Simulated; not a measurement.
With PBEsol in a plane-wave PAW code, YB2 in the hexagonal phase (P6/mmm; Y on 1a, B on 2d) relaxes to a = 3.274 Å, c = 3.821 Å. Its formation energy from the elements is -0.63 eV/atom, with no fitted shifts.

Electronic character: metallic (no gap). Gap from PBEsol with spin–orbit coupling: none (metallic).

An equation-of-state fit gives a bulk modulus of 172 GPa. The relaxed-ion elastic constants in GPa are C11 = 378, C12 = 50.1, C13 = 85.4, C33 = 351, C44 = 171. The elastic constants imply a Debye temperature near 797 K. Bader charges are Y +1.52, B -0.76 e.

Measured, for comparison: ΔH_f (eV/atom) -0.37 [room temperature; 298 K; as given in Amanda Wang, Ryan Kingsbury, Matthew McDermott et al., Scientific Reports (2021), doi:10.1038/s41598-021-94550-5] against -0.63. The calculation is for a static lattice.

The workflow started from an entry of the Crystallography Open Database (COD). Its standing as an ambient phase is unchecked. Symmetry was held in the PBEsol relaxation; whether a distortion lowers the energy is not shown. No spin polarisation was allowed. As this level gives no gap, shear constants depend on the k-mesh and smearing (Fermi–Dirac, 0.1 eV here). On the denser mesh and wider smearing of the elastic run this cell carries a stress of 0.5 GPa. The references are the lowest solids computed at this level, not always the standard phases. Spin–orbit coupling is left out wherever it is not named.

Potentials: the later of the program's two PAW sets.
